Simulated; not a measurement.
**SiHF (triplet): one geometry, many settings at a displaced geometry (v1)**

What do other methods and options give for SiHF (triplet) at this geometry, and how long do they take?

Computed with an electronic-structure code, Gaussian basis. Level: the settings change from run to run.

37 further runs of the same task are left out: 14 for a known fault of the program, 12 that didn't finish, 11 set aside as unsound or not needed.

## (1) The geometry

The geometry is a PBE0/def2-TZVP stationary point (not a proven minimum) with its atoms shifted at random (size 0.040 Å).

3 atoms, charge 0, spin multiplicity 3.

Atoms are counted from 1 here; the program's logs count them from 0.

Bond lengths: Si1–F2 1.615 Å, Si1–H3 1.505 Å. Angles: F2–Si1–H3 112.0°.

## (2) HF/STO-3G

Input file in.yaml:

```yaml
crystal:
  periodic: [false, false, false]
  atoms:
    - {symbol: Si, position_ang: [-0.000659, -0.094225, 0.619888]}
    - {symbol: F, position_ang: [-0.001492, 0.073808, -0.986748]}
    - {symbol: H, position_ang: [0.046472, 1.234321, 1.326256]}
basis:
  gaussian: {orbitals: STO-3G}
magnetization: {spin_polarized: false, initial_magnetization: 2}
hamiltonian: {xc: hf}
scf: {lower_state_search: light}
output: {orbitals: {seedname: orbitals}}
```

Run with:

```sh
$ dft run in.yaml --threads 1 --pin off --events-out ev --progress --plain --max-ram 2393MiB
```

The program printed:

```text
Functional definition: HF
  name "HF"
  cite "Fock, Z. Phys. 61, 126 (1930) doi:10.1007/BF01340294"
  parent pbe
  exchange = exact_x
  correlation = 0
175 factors; integrals over basis functions are off by at most 2.5e-5 eV
mean field evaluation 1: about -10450.7767 eV, gradient 1.3e1 eV
mean field evaluation 2: about -10450.8102 eV, gradient 1.3e1 eV
mean field evaluation 4: about -10452.0829 eV, gradient 2.1e0 eV
mean field evaluation 8: about -10452.1452 eV, gradient 2.9e-2 eV
mean field -10452.14525417 eV, -384.1092533722 hartree, gradient 2.7e-5 eV, S^2 2.000000; 0 other end points of the search recorded, 0 dependent functions left out
reference -10452.14525417 eV, -384.1092533722 hartree; 13, 11 occupied and 2, 4 virtual orbitals, 175 factors
Total energy: -10452.14525417 eV, -384.1092533722 hartree
```

Run time: 0.06 s. Hardware: 1 thread of Arm Neoverse V2, shared host.

## (3) HF/cc-pVDZ

in.yaml, as its differences from that of step 2:

```diff
@@ -7,6 +7,6 @@
 basis:
-  gaussian: {orbitals: STO-3G}
+  gaussian: {orbitals: cc-pVDZ}
 magnetization: {spin_polarized: false, initial_magnetization: 2}
 hamiltonian: {xc: hf}
-scf: {lower_state_search: light}
+accuracy: high
 output: {orbitals: {seedname: orbitals}}
```

Launched as before.

The program printed:

```text
Functional definition: HF
  name "HF"
  cite "Fock, Z. Phys. 61, 126 (1930) doi:10.1007/BF01340294"
  parent pbe
  exchange = exact_x
  correlation = 0
721 factors; integrals over basis functions are off by at most 3.1e-9 eV
mean field evaluation 1: about -10581.1085 eV, gradient 2.3e1 eV
mean field evaluation 2: about -10581.1366 eV, gradient 2.3e1 eV
mean field evaluation 4: about -10582.7033 eV, gradient 1.9e0 eV
mean field evaluation 8: about -10582.7734 eV, gradient 1.5e-1 eV
mean field evaluation 16: about -10582.7738 eV, gradient 1.1e-8 eV
mean field -10582.77379962 eV, -388.9097638743 hartree, gradient 1.8e-8 eV, S^2 2.000000; 0 other end points of the search recorded, 0 dependent functions left out
reference -10582.77379962 eV, -388.9097638743 hartree; 13, 11 occupied and 24, 26 virtual orbitals, 721 factors
Total energy: -10582.77379962 eV, -388.9097638743 hartree
```

Run time: 0.33 s. Hardware: 1 thread of Arm Neoverse V2, shared host.

## (4) CCSD on UHF/def2-mTZVP

Input file in.yaml:

```yaml
crystal:
  periodic: [false, false, false]
  atoms:
    - {symbol: Si, position_ang: [-0.000659, -0.094225, 0.619888]}
    - {symbol: F, position_ang: [-0.001492, 0.073808, -0.986748]}
    - {symbol: H, position_ang: [0.046472, 1.234321, 1.326256]}
basis:
  gaussian: {orbitals: def2-mTZVP, fitting: {mean_field: def2-universal-jkfit}}
magnetization: {spin_polarized: true, initial_magnetization: 2}
correlation: {method: ccsd, electrons: all}
```

Same command.

The program printed (excerpt; [...] marks lines left out):

```text
Functional definition: HF
  name "HF"
  cite "Fock, Z. Phys. 61, 126 (1930) doi:10.1007/BF01340294"
  parent pbe
[...]
223 factors; integrals over basis functions are off by at most 1.6e0 eV
[...]
mean field -10584.12078038 eV, -388.9592645042 hartree, gradient 1.2e-6 eV, S^2 2.004109; 0 other end points of the search recorded, 0 dependent functions left out
reference -10584.12078038 eV, -388.9592645042 hartree; 13, 11 occupied and 31, 33 virtual orbitals, 223 factors
second order -8.18529172 eV of doubles, -0.00000000 eV of singles
cycle   1  -8.19580166 eV  change   -1.1e-2 eV  update   7.6e-2
[...]
cycle  10  -8.49424124 eV  change    1.2e-5 eV  update   1.7e-5
Total energy: -10592.61502162 eV, -389.2714221120 hartree
```

Run time: 0.84 s. Hardware: 1 thread of Arm Neoverse V2, shared host.

From the report: ⟨S²⟩ of the determinant 2.004 (pure triplet: 2.00); correlation -8.4942 eV; T1 0.013; largest double amplitude 0.04.

## (5) CCSD on UHF/6-31G

in.yaml, as its differences from that of step 4:

```diff
@@ -7,4 +7,4 @@
 basis:
-  gaussian: {orbitals: def2-mTZVP, fitting: {mean_field: def2-universal-jkfit}}
+  gaussian: {orbitals: 6-31G}
 magnetization: {spin_polarized: true, initial_magnetization: 2}
-correlation: {method: ccsd, electrons: all}
+correlation: {method: ccsd, electrons: valence}
```

Same command.

The program printed (excerpt; [...] marks lines left out):

```text
Functional definition: HF
  name "HF"
  cite "Fock, Z. Phys. 61, 126 (1930) doi:10.1007/BF01340294"
  parent pbe
[...]
247 factors; integrals over basis functions are off by at most 2.0e-4 eV
[...]
mean field -10580.64137118 eV, -388.8313985746 hartree, gradient 4.7e-6 eV, S^2 2.003116; 0 other end points of the search recorded, 0 dependent functions left out
6 core orbitals not correlated: weight in the atoms' cores, before any rotation towards them, 1.000 or more for the frozen orbitals, at most 0.000 for the correlated occupied ones
reference -10580.64137118 eV, -388.8313985746 hartree; 7, 5 occupied and 11, 13 virtual orbitals, 247 factors
second order -4.20810631 eV of doubles, -0.00000000 eV of singles
cycle   1  -4.21941148 eV  change   -1.1e-2 eV  update   6.9e-2
[...]
cycle  10  -4.44266659 eV  change    5.4e-6 eV  update   1.3e-5
Total energy: -10585.08403778 eV, -388.9946635606 hartree
```

Run time: 0.27 s. Hardware: 1 thread of Arm Neoverse V2, shared host.

From the report: ⟨S²⟩ of the determinant 2.003 (pure triplet: 2.00); correlation -4.4427 eV; T1 0.016; largest double amplitude 0.05.

## (6) CCSDT on UHF/6-31G

in.yaml, as its differences from that of step 5:

```diff
@@ -9,2 +9,3 @@
 magnetization: {spin_polarized: true, initial_magnetization: 2}
-correlation: {method: ccsd, electrons: valence}
+correlation: {method: ccsdt, electrons: all}
+scf: {lower_state_search: off}
```

The command is unchanged.

The program printed (excerpt; [...] marks lines left out):

```text
Functional definition: HF
  name "HF"
  cite "Fock, Z. Phys. 61, 126 (1930) doi:10.1007/BF01340294"
  parent pbe
[...]
455 factors; integrals over basis functions are off by at most 4.0e-8 eV
[...]
mean field -10580.64163403 eV, -388.8314082342 hartree, gradient 4.9e-6 eV, S^2 2.003116; 0 other end points of the search recorded, 0 dependent functions left out
reference -10580.64163403 eV, -388.8314082342 hartree; 13, 11 occupied and 11, 13 virtual orbitals, 455 factors
second order -4.33609930 eV of doubles, -0.00000000 eV of singles
cycle   1  -4.33817665 eV  change   -2.1e-3 eV  update   7.3e-2
[...]
cycle  14  -4.63205508 eV  change   -4.9e-8 eV  update   2.1e-6
Total energy: -10585.27368912 eV, -389.0016331189 hartree
Checks for a lower state left out: stability, starts, cluster_reference, orbital_swaps, neighbouring_geometries, increment
```

Run time: 4.5 s. Hardware: 1 thread of Arm Neoverse V2, shared host.

From the report: ⟨S²⟩ of the determinant 2.003 (pure triplet: 2.00); correlation -4.6321 eV; T1 0.011; largest double amplitude 0.05.

## (7) CASSCF(4,10)/cc-pVDZ

Input file in.yaml:

```yaml
crystal:
  periodic: [false, false, false]
  atoms:
    - {symbol: Si, position_ang: [-0.000659, -0.094225, 0.619888]}
    - {symbol: F, position_ang: [-0.001492, 0.073808, -0.986748]}
    - {symbol: H, position_ang: [0.046472, 1.234321, 1.326256]}
basis:
  gaussian: {orbitals: cc-pVDZ}
magnetization: {spin_polarized: false, initial_magnetization: 2}
hamiltonian: {pseudopotentials: {relativity: none}}
correlation: {active_space: {window: {electrons: 4, orbitals: 10}, states: [{multiplicity: 3, weights: [1, 0.5, 1, 1]}, {multiplicity: 5, weights: [1]}], root: 2}}
```

The command is unchanged.

The program printed:

```text
Functional definition: HF
  name "HF"
  cite "Fock, Z. Phys. 61, 126 (1930) doi:10.1007/BF01340294"
  parent pbe
  exchange = exact_x
  correlation = 0
656 factors; integrals over basis functions are off by at most 1.6e-7 eV
mean field evaluation 1: about -10581.1091 eV, gradient 2.3e1 eV
mean field evaluation 2: about -10581.1372 eV, gradient 2.3e1 eV
mean field evaluation 4: about -10582.7025 eV, gradient 1.9e0 eV
mean field evaluation 8: about -10582.7734 eV, gradient 1.5e-1 eV
mean field -10582.77379958 eV, -388.9097638727 hartree, gradient 1.6e-6 eV, S^2 2.000000; 0 other end points of the search recorded, 0 dependent functions left out
reference -10582.77379958 eV, -388.9097638727 hartree; 13, 11 occupied and 24, 26 virtual orbitals, 656 factors
state -10583.79046698 eV, -388.9471257108 hartree
state -10579.83554030 eV, -388.8017848360 hartree
state -10578.57853195 eV, -388.7555906311 hartree
state -10577.88667674 eV, -388.7301654210 hartree
state -10574.14481345 eV, -388.5926544814 hartree
Total energy: -10578.57853195 eV, -388.7555906311 hartree
```

Wall time 7.5 s (1 thread of Arm Neoverse V2, shared host).

From the report: 2,025 determinants; active occupations (of the averaged states) 1.54, 1.15, 0.68, 0.36, 0.23, 0.01, 0.01, 0.01, 0.01, 0.00.

## (8) All runs side by side

Where basis and cores are those of an earlier UCCSDT(Q)/cc-pVDZ run (-10590.2256 eV), and the state is the same kind, the miss against it is given.

| level | correlated | functions | energy (eV) | from UCCSDT(Q) (meV) | time |
| --- | --- | --- | --- | --- | --- |
| HF/STO-3G |  | 15 | -10452.1453 |  | 0.06 s |
| HF/cc-pVDZ |  | 37 | -10582.7738 | 7451.8 | 0.33 s |
| CCSD on UHF/def2-mTZVP | all | 44 | -10592.6150 |  | 0.84 s |
| CCSD on UHF/6-31G | valence | 24 | -10585.0840 |  | 0.27 s |
| CCSDT on UHF/6-31G | all | 24 | -10585.2737 |  | 4.5 s |
| CASSCF(4,10)/cc-pVDZ (excited root 2 of an average) |  | 37 | -10578.5785 |  | 7.5 s |

## (9) What came out

| quantity | value |
| --- | --- |
| runs | 6 |
| quickest | HF/STO-3G, 0.06 s |
| slowest | CASSCF(4,10)/cc-pVDZ (excited root 2 of an average), 7.5 s |

Total energies in different bases, with other cores or another treatment of relativity can't be set against each other. CASSCF(4,10)/cc-pVDZ (excited root 2 of an average) took 125 times as long as HF/STO-3G; the jobs differ in more than the method. Hartree-Fock, CASSCF and CASCI lack dynamic correlation by design.
